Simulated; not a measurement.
**AlNH (quartet): one geometry, many settings at distance Al1–H3 = 2.534 Å**

What do other methods and options give for AlNH (quartet) at this geometry, and how long do they take?

Method: the settings change from run to run; program: unnamed code, Gaussian basis.

13 further runs of the same task are left out: 10 that didn't finish, 3 set aside as unsound or not needed.

## 1. The geometry

The geometry derives from a PBE0/def2-TZVP stationary point (not a proven minimum). One bond is set to the value named and the two fragments are kept rigid.

3 atoms, charge 0, spin multiplicity 4.

Atoms are counted from 1 here; the program's logs count them from 0.

Bond lengths: Al1–N2 1.919 Å.

Geometry (Å):

| atom | x (Å) | y (Å) | z (Å) |
| --- | --- | --- | --- |
| Al1 | 0.00000 | -0.12405 | 0.60675 |
| N2 | 0.00000 | 0.08814 | -1.30041 |
| H3 | 0.00000 | 2.09579 | 1.82884 |

## 2. CCSDT(Q)/B on UHF/6-31G

File in.yaml:

```yaml
crystal:
  periodic: [false, false, false]
  atoms:
    - {symbol: Al, position_ang: [0.000000, -0.124047, 0.606754]}
    - {symbol: N, position_ang: [0.000000, 0.088141, -1.300414]}
    - {symbol: H, position_ang: [0.000000, 2.095786, 1.828841]}
basis:
  gaussian: {orbitals: 6-31G}
magnetization: {spin_polarized: true, initial_magnetization: 3}
correlation: {method: ccsdt_q_b, electrons: all}
accuracy: high
```

On the command line:

```console
$ dft run in.yaml --threads 1 --pin off --events-out ev --progress --plain --max-ram 2393MiB
```

Log, shortened:

```text
Functional definition: HF
  name "HF"
  cite "Fock, Z. Phys. 61, 126 (1930) doi:10.1007/BF01340294"
  parent pbe
[...]
539 factors; integrals over basis functions are off by at most 3.1e-9 eV
[...]
mean field -8075.11918203 eV, -296.7551564273 hartree, gradient 2.9e-8 eV, S^2 3.964155; 14 other end points of the search recorded, 0 dependent functions left out
determinant -8075.11918203 eV, -296.7551564273 hartree, with singles and doubles -8078.01777276 eV, -296.8616776719 hartree
determinant -8074.41260894 eV, -296.7291903452 hartree, with singles and doubles -8077.61053489 eV, -296.8467119562 hartree
determinant -8074.34690795 eV, -296.7267758782 hartree, with singles and doubles -8077.58613465 eV, -296.8458152640 hartree
determinant -8071.96123981 eV, -296.6391041912 hartree, with singles and doubles -8075.20366905 eV, -296.7582612681 hartree
determinant -8075.11918203 eV, -296.7551564273 hartree, with singles and doubles -8078.04545030 eV, -296.8626948025 hartree
determinant -8074.41260894 eV, -296.7291903452 hartree, with singles and doubles -8077.62487939 eV, -296.8472391067 hartree
determinant -8074.34690795 eV, -296.7267758782 hartree, with singles and doubles -8077.55877765 eV, -296.8448099127 hartree
reference -8075.11918203 eV, -296.7551564273 hartree; 12, 9 occupied and 12, 15 virtual orbitals, 539 factors
second order -2.18057848 eV of doubles, -0.00000000 eV of singles
cycle   1  -2.51521217 eV  change   -3.3e-1 eV  update   8.1e-2
[...]
cycle  46  -3.02884471 eV  change  -9.0e-10 eV  update   1.9e-9
perturbative correction -0.00836081 eV, -0.0003072542 hartree
Total energy: -8078.15638755 eV, -296.8667716715 hartree
```

It took 21 s on 1 thread of Intel Xeon 6975P-C, shared host; peak memory 0.66 GiB.

From the report: ⟨S²⟩ of the determinant 3.964 (pure quartet: 3.75); correlation -3.0372 eV; T1 0.043; largest double amplitude 0.14.

## 3. MP2 on UHF/def2-SVP

in.yaml, as its differences from that of step 2:

```diff
@@ -7,5 +7,6 @@
 basis:
-  gaussian: {orbitals: 6-31G}
+  gaussian: {orbitals: def2-SVP}
 magnetization: {spin_polarized: true, initial_magnetization: 3}
-correlation: {method: ccsdt_q_b, electrons: all}
-accuracy: high
+correlation: {method: mp2, electrons: outside_noble_gas}
+scf: {lower_state_search: light}
+output: {forces: true}
```

The command is unchanged.

Log, shortened:

```text
Functional definition: HF
  name "HF"
  cite "Fock, Z. Phys. 61, 126 (1930) doi:10.1007/BF01340294"
  parent pbe
[...]
349 factors; integrals over basis functions are off by at most 7.4e-4 eV
[...]
mean field -8072.75323458 eV, -296.6682094623 hartree, gradient 1.7e-6 eV, S^2 3.965033; 10 other end points of the search recorded, 0 dependent functions left out
6 core orbitals not correlated: weight in the atoms' cores, before any rotation towards them, 1.000 or more for the frozen orbitals, at most 0.000 for the correlated occupied ones
reference -8072.75323458 eV, -296.6682094623 hartree; 6, 3 occupied and 25, 28 virtual orbitals, 349 factors
second order -3.58287545 eV of doubles, -0.00000000 eV of singles
[...]
Total energy: -8076.33611004 eV, -296.7998777066 hartree
Atom 0 at     0.000000    -0.124047     0.606754 Å, force     0.000000     0.862459     0.332847 eV/Å
Atom 1 at     0.000000     0.088141    -1.300414 Å, force    -0.000000    -0.022793     0.121440 eV/Å
Atom 2 at     0.000000     2.095786     1.828841 Å, force    -0.000000    -0.839666    -0.454287 eV/Å
Dipole moment:     0.000000    -0.323694     0.197223 e Å
```

It took 0.45 s on 1 thread of Intel Xeon 6975P-C, shared host.

From the report: ⟨S²⟩ of the determinant 3.965 (pure quartet: 3.75).

## 4. CCSDT(Q)/B on ROHF/6-31G

File in.yaml:

```yaml
crystal:
  periodic: [false, false, false]
  atoms:
    - {symbol: Al, position_ang: [0.000000, -0.124047, 0.606754]}
    - {symbol: N, position_ang: [0.000000, 0.088141, -1.300414]}
    - {symbol: H, position_ang: [0.000000, 2.095786, 1.828841]}
basis:
  gaussian: {orbitals: 6-31G}
magnetization: {spin_polarized: false, initial_magnetization: 3}
correlation: {method: ccsdt_q_b, electrons: valence}
accuracy: high
scf: {omitted_lower_state_checks: [cluster_reference]}
output: {forces: true}
```

Same command.

Log, shortened:

```text
Functional definition: HF
  name "HF"
  cite "Fock, Z. Phys. 61, 126 (1930) doi:10.1007/BF01340294"
  parent pbe
[...]
539 factors; integrals over basis functions are off by at most 3.1e-9 eV
[...]
mean field -8074.71804589 eV, -296.7404149462 hartree, gradient 4.9e-8 eV, S^2 3.750000; 13 other end points of the search recorded, 0 dependent functions left out
6 core orbitals not correlated: weight in the atoms' cores, before any rotation towards them, 1.000 or more for the frozen orbitals, at most 0.000 for the correlated occupied ones
reference -8074.71804589 eV, -296.7404149462 hartree; 6, 3 occupied and 12, 15 virtual orbitals, 539 factors
second order -2.19796318 eV of doubles, -0.08315920 eV of singles
cycle   1  -2.69338748 eV  change   -4.1e-1 eV  update   9.2e-2
[...]
cycle  53  -3.31282910 eV  change   3.4e-10 eV  update  4.1e-10
perturbative correction -0.01157357 eV, -0.0004253208 hartree
[...]
Total energy: -8078.04244856 eV, -296.8625844908 hartree
Atom 0 at     0.000000    -0.124047     0.606754 Å, force    -0.000000     0.603466     1.839027 eV/Å
Atom 1 at     0.000000     0.088141    -1.300414 Å, force     0.000000     0.213832    -1.332761 eV/Å
Atom 2 at     0.000000     2.095786     1.828841 Å, force     0.000000    -0.817298    -0.506266 eV/Å
Dipole moment:    -0.000000    -0.370576     0.264278 e Å
Checks for a lower state left out: cluster_reference
```

Wall time 12 s (1 thread of Intel Xeon 6975P-C, shared host).

From the report: correlation -3.3244 eV; T1 0.179; largest double amplitude 0.15.

## 5. MRCISD+Q(5,7)/6-31G

in.yaml, as its differences from that of step 4:

```diff
@@ -9,5 +9,2 @@
 magnetization: {spin_polarized: false, initial_magnetization: 3}
-correlation: {method: ccsdt_q_b, electrons: valence}
-accuracy: high
-scf: {omitted_lower_state_checks: [cluster_reference]}
-output: {forces: true}
+correlation: {method: fic_mrcisd_q, electrons: outside_noble_gas, active_space: {window: {electrons: 5, orbitals: 7}}}
```

The command is unchanged.

Log:

```text
Functional definition: HF
  name "HF"
  cite "Fock, Z. Phys. 61, 126 (1930) doi:10.1007/BF01340294"
  parent pbe
  exchange = exact_x
  correlation = 0
302 factors; integrals over basis functions are off by at most 1.7e-4 eV
mean field evaluation 1: about -8071.4397 eV, gradient 1.7e1 eV
mean field evaluation 2: about -8071.4635 eV, gradient 1.8e1 eV
mean field evaluation 4: about -8073.5444 eV, gradient 4.4e0 eV
mean field evaluation 8: about -8074.4173 eV, gradient 1.1e0 eV
mean field evaluation 16: about -8074.6533 eV, gradient 6.9e-1 eV
mean field evaluation 32: about -8070.4592 eV, gradient 4.5e0 eV
mean field evaluation 64: about -8074.7179 eV, gradient 5.0e-3 eV
mean field evaluation 96: about -8074.6673 eV, gradient 8.4e-1 eV
mean field evaluation 128: about -8074.1118 eV, gradient 2.3e-5 eV
mean field evaluation 160: about -8071.9443 eV, gradient 7.5e0 eV
mean field evaluation 192: about -8074.7109 eV, gradient 4.4e-1 eV
mean field -8074.71792105 eV, -296.7404103582 hartree, gradient 3.3e-6 eV, S^2 3.750000; 13 other end points of the search recorded, 0 dependent functions left out
reference -8074.71792105 eV, -296.7404103582 hartree; 12, 9 occupied and 12, 15 virtual orbitals, 302 factors
state -8075.80865475 eV, -296.7804940825 hartree
contracted CI cycle   1: correlation 0.00000000 eV, 0.0000000000 hartree, residual 8.91e0 eV
contracted CI cycle   2: correlation -1.54387407 eV, -0.0567363258 hartree, residual 2.93e0 eV
contracted CI cycle   3: correlation -1.79886913 eV, -0.0661072213 hartree, residual 1.44e0 eV
contracted CI cycle   4: correlation -1.85625708 eV, -0.0682161894 hartree, residual 7.67e-1 eV
contracted CI cycle   5: correlation -1.87055673 eV, -0.0687416921 hartree, residual 3.53e-1 eV
contracted CI cycle   6: correlation -1.87368232 eV, -0.0688565553 hartree, residual 1.74e-1 eV
contracted CI cycle   7: correlation -1.87437929 eV, -0.0688821685 hartree, residual 7.68e-2 eV
contracted CI cycle   8: correlation -1.87454387 eV, -0.0688882167 hartree, residual 3.95e-2 eV
contracted CI cycle   9: correlation -1.87458090 eV, -0.0688895774 hartree, residual 1.88e-2 eV
contracted CI cycle  10: correlation -1.87458901 eV, -0.0688898756 hartree, residual 8.68e-3 eV
contracted CI cycle  11: correlation -1.87459093 eV, -0.0688899460 hartree, residual 4.22e-3 eV
contracted CI cycle  12: correlation -1.87459137 eV, -0.0688899621 hartree, residual 1.82e-3 eV
contracted CI cycle  13: correlation -1.87459146 eV, -0.0688899655 hartree, residual 9.70e-4 eV
state -8075.80865475 eV, -296.7804940825 hartree; corrected -8077.84629360 eV, -296.8553759290 hartree
state -8075.68749626 eV, -296.7760415899 hartree
contracted CI cycle   1: correlation 0.00000000 eV, 0.0000000000 hartree, residual 1.14e1 eV
contracted CI cycle   2: correlation -2.04087883 eV, -0.0750009137 hartree, residual 1.96e0 eV
contracted CI cycle   3: correlation -2.14089563 eV, -0.0786764632 hartree, residual 7.21e-1 eV
contracted CI cycle   4: correlation -2.15519994 eV, -0.0792021371 hartree, residual 2.75e-1 eV
contracted CI cycle   5: correlation -2.15782701 eV, -0.0792986802 hartree, residual 1.48e-1 eV
contracted CI cycle   6: correlation -2.15847321 eV, -0.0793224273 hartree, residual 7.36e-2 eV
contracted CI cycle   7: correlation -2.15862007 eV, -0.0793278244 hartree, residual 3.62e-2 eV
contracted CI cycle   8: correlation -2.15866015 eV, -0.0793292975 hartree, residual 2.01e-2 eV
contracted CI cycle   9: correlation -2.15867759 eV, -0.0793299381 hartree, residual 1.51e-2 eV
contracted CI cycle  10: correlation -2.15868585 eV, -0.0793302419 hartree, residual 8.73e-3 eV
contracted CI cycle  11: correlation -2.15868813 eV, -0.0793303256 hartree, residual 3.82e-3 eV
contracted CI cycle  12: correlation -2.15868852 eV, -0.0793303399 hartree, residual 1.63e-3 eV
contracted CI cycle  13: correlation -2.15868860 eV, -0.0793303427 hartree, residual 8.18e-4 eV
state -8075.68749626 eV, -296.7760415899 hartree; corrected -8077.96393490 eV, -296.8596991669 hartree
state -8075.68749626 eV, -296.7760415899 hartree; corrected -8077.96393490 eV, -296.8596991669 hartree
WARN: the results are in doubt because another end's mean lies 0.121 eV lower, and its corrected mean 0.118 eV higher
Total energy: -8077.96393490 eV, -296.8596991669 hartree
In doubt: another end's mean lies 0.121 eV lower, and its corrected mean 0.118 eV higher
```

It took 1.9 s on 1 thread of Intel Xeon 6975P-C, shared host.

From the report: 130 determinants; active occupations 1.87, 1.00, 1.00, 0.99, 0.09, 0.04, 0.01. The program marks this result as in doubt; its last lines say why.

(Part 1 of 2 ends here.)
